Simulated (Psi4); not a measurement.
**wB97X/6-31G(d) (spherical functions) run of C4H8 (isobutene)**

Aim: the vertical singlet–triplet gap of C4H8 (isobutene) at wB97X/6-31G* (spherical functions), from 2 runs. 

The results are computed with Psi4 1.11.

1 further run of the same task is left out (set aside as unsound or not needed).

**Experimental background.**

From NIST CCCBDB, for the gas: dipole moment 0.5 D.

The results are compared with them further down.

## Step 1: The structure to begin with

The species is C4H8 (12 atoms), meant as a singlet with charge 0. As SMILES, `C=C(C)C`. Geometry: relaxed at PBE0-D4/def2-TZVP.

Bond lengths: C1–C2 1.329 Å, C2–C3 1.496 Å, C2–C4 1.496 Å, C1–H5 1.085 Å, C1–H6 1.085 Å, C3–H7 1.095 Å, C3–H8 1.091 Å, C3–H9 1.095 Å, C4–H10 1.095 Å, C4–H11 1.091 Å, C4–H12 1.095 Å. Some angles: C1–C2–C3 122.2°, C1–C2–C4 122.2°, C3–C2–C4 115.7°, C2–C1–H5 121.4°, C2–C1–H6 121.4°, C2–C3–H7 110.8°, C2–C3–H8 111.8°, C2–C3–H9 110.8°, C2–C4–H10 110.8°, C2–C4–H11 111.8°.

## Step 2: A single-point energy at wB97X/6-31G(d) (spherical functions)

Input file c4h8.xyz:

```xyz
12
C4H8
C     -0.574120     1.411480    -0.250890
C     -0.080110     0.196690    -0.034980
C      0.052960    -0.375770     1.340390
C      0.379100    -0.686080    -1.151630
H     -0.665480     1.815140    -1.253360
H     -0.904100     2.041770     0.567700
H     -0.516670    -1.306910     1.430310
H     -0.299190     0.318290     2.104310
H      1.096630    -0.627710     1.556930
H     -0.178340    -1.628870    -1.155760
H      0.254300    -0.208180    -2.123920
H      1.435040    -0.949860    -1.029100
```

Input file c4h8.py:

```python
import psi4

psi4.set_memory('1600 MB')
psi4.set_num_threads(1)
psi4.set_output_file('output.dat', False)

with open('c4h8.xyz') as f:
    atoms = ''.join(f.readlines()[2:])
geom = psi4.geometry('0 1\n' + atoms + 'symmetry c1')

psi4.set_options({
    'reference': 'rks',
    'puream': True,
    'e_convergence': 1e-09,
    'd_convergence': 1e-08,
    'scf_type': 'pk',
    'dft_radial_points': 99,
    'dft_spherical_points': 590,
})

result, w = psi4.energy('wb97x/6-31G*', molecule=geom, return_wfn=True)
print('E =', round(result, 9))
```

Launch:

```console
python c4h8.py
```

output.dat, cut to the lines that bear on the results:

```text
[...]
  Running in c1 symmetry.
[...]
  Nuclear repulsion =  120.176034512544092
[...]
  Multiplicity = 1
[...]
  Nalpha       = 16
  Nbeta        = 16
[...]
    Number of basis functions: 72
[...]
   @RKS iter   1:  -157.01673984070865   -6.60538e-01   7.27490e-03 DIIS/ADIIS
[...]
   @RKS iter  11:  -157.17534226260966   -1.67688e-12   3.61129e-09 DIIS
[...]
    Orbital Energies [Eh]
    ---------------------
    Doubly Occupied:
       1A    -10.269141     2A    -10.250985     3A    -10.250946
       4A    -10.240535     5A     -0.936752     6A     -0.818110
       7A     -0.801961     8A     -0.636073     9A     -0.561300
      10A     -0.551311    11A     -0.541161    12A     -0.488451
      13A     -0.471235    14A     -0.463391    15A     -0.435799
      16A     -0.336710
[...]
  @RKS Final Energy:  -157.17534226260966
   => Energetics <=
    Nuclear Repulsion Energy =            120.1760345125440921
    One-Electron Energy =                -447.5804201732019010
    Two-Electron Energy =                 186.9827065334972929
    DFT Exchange-Correlation Energy =     -16.7536631354491625
    Empirical Dispersion Energy =           0.0000000000000000
    VV10 Nonlocal Energy =                  0.0000000000000000
    Total Energy =                       -157.1753422626096608
[...]
 Multipole Moments:
 ------------------------------------------------------------------------------------
     Multipole            Electronic (a.u.)      Nuclear  (a.u.)        Total (a.u.)
 ------------------------------------------------------------------------------------
 L = 1.  Multiply by 2.5417464519 to convert [e a0] to [Debye]
 Dipole X            :         -0.4598130            0.5349890            0.0751759
 Dipole Y            :          1.1303414           -1.3155160           -0.1851746
 Dipole Z            :         -0.2009407            0.2338354            0.0328947
 Magnitude           :                                                    0.2025417
[...]
```

The script printed:

```text
E = -157.175342263
```

Run time: 25 s. Hardware: 1 thread of Intel Xeon Platinum 8375C at 2.90GHz (Ice Lake), shared host; peak memory 0.95 GiB.

## Step 3: The triplet: energy and gradient at U-wB97X/6-31G(d) (spherical functions)

Input file input.inp:

```
memory 1600 MB

molecule m {
  0 3
  C     -0.574120     1.411480    -0.250890
  C     -0.080110     0.196690    -0.034980
  C      0.052960    -0.375770     1.340390
  C      0.379100    -0.686080    -1.151630
  H     -0.665480     1.815140    -1.253360
  H     -0.904100     2.041770     0.567700
  H     -0.516670    -1.306910     1.430310
  H     -0.299190     0.318290     2.104310
  H      1.096630    -0.627710     1.556930
  H     -0.178340    -1.628870    -1.155760
  H      0.254300    -0.208180    -2.123920
  H      1.435040    -0.949860    -1.029100
  symmetry c1
}

set basis 6-31G*
set reference uks
set puream true
set e_convergence 1e-09
set d_convergence 1e-08
set scf_type pk
set dft_radial_points 99
set dft_spherical_points 590
set maxiter 100

e_tot, wfn = gradient('wb97x', return_wfn=True)
oeprop(wfn, 'QUADRUPOLE', 'MULLIKEN_CHARGES', 'LOWDIN_CHARGES', title='WB97X')
```

Launch:

```console
psi4 -i input.inp -o input.out -n 1
```

input.out, cut to the lines that bear on the results:

```text
[...]
  Running in c1 symmetry.
[...]
  Nuclear repulsion =  120.176034512544092
[...]
  Multiplicity = 3
[...]
  Nalpha       = 17
  Nbeta        = 15
[...]
    Number of basis functions: 72
[...]
   @UKS iter   1:  -156.83745930282734   -4.81257e-01   7.28558e-03 DIIS/ADIIS
[...]
   @UKS iter  12:  -157.01014253110540   -9.37916e-13   3.29518e-09 DIIS
[...]
   @S^2 Observed:                2.007777613E+00
[...]
  @UKS Final Energy:  -157.01014253110540
   => Energetics <=
    Nuclear Repulsion Energy =            120.1760345125440921
    One-Electron Energy =                -447.3807511426192605
    Two-Electron Energy =                 186.9885924420544256
    DFT Exchange-Correlation Energy =     -16.7940183430846623
    Empirical Dispersion Energy =           0.0000000000000000
    VV10 Nonlocal Energy =                  0.0000000000000000
    Total Energy =                       -157.0101425311054015
[...]
  -Total Gradient:
     Atom            X                  Y                   Z
    ------   -----------------  -----------------  -----------------
       1        0.075788499038    -0.186408439187     0.033128169180
       2       -0.078245949229     0.192426260848    -0.034199748275
       3        0.001775740857    -0.006211009214     0.010596846207
       4        0.004223498691    -0.008514989199    -0.007976650429
       5        0.001158596197    -0.002738832972    -0.000101486209
       6        0.001018055978    -0.002589283845     0.001051976308
       7        0.002081891063     0.004942566602    -0.003028797302
       8        0.000725195037    -0.001129922219    -0.003178428098
       9       -0.004549962909     0.002147878233    -0.003552324014
      10        0.001397326685     0.005586744811     0.002175928383
      11       -0.000140417427    -0.000306707003     0.003430677802
      12       -0.005232064157     0.002795292205     0.001653937789
[...]
```

Wall time 45 s (1 thread of Intel Xeon Platinum 8375C at 2.90GHz (Ice Lake), shared host); peak memory 0.95 GiB.

## Step 4: Summary of results

Level: wB97X/6-31G* (spherical functions).

| quantity | value |
| --- | --- |
| singlet: total energy | -157.17534 Eh |
| singlet: dipole moment | 0.51 D |
| singlet: HOMO energy | -9.16 eV |
| singlet: LUMO energy | 3.38 eV |
| singlet: HOMO–LUMO gap | 12.54 eV |
| triplet: total energy | -157.01014 Eh |
| triplet: dipole moment | 0.20 D |
| triplet: HOMO energy (highest over α and β) | -4.64 eV |
| triplet: LUMO energy (lowest over α and β) | -1.14 eV |
| triplet: ⟨S²⟩ | 2.008 |
| triplet: largest force on an atom | 10.826 eV/Å |
| vertical energy of the triplet above the singlet | 4.495 eV |

At this shape the triplet lies 4.50 eV (434 kJ/mol) above the singlet. At wB97X/6-31G*: Experiment gives 0.50 D for the dipole moment (NIST CCCBDB), so the computed value is 0.01 D (3.0 %) too high. Mulliken charges (triplet) run from -0.52 on C3 to +0.16 on H7; they depend strongly on the basis.
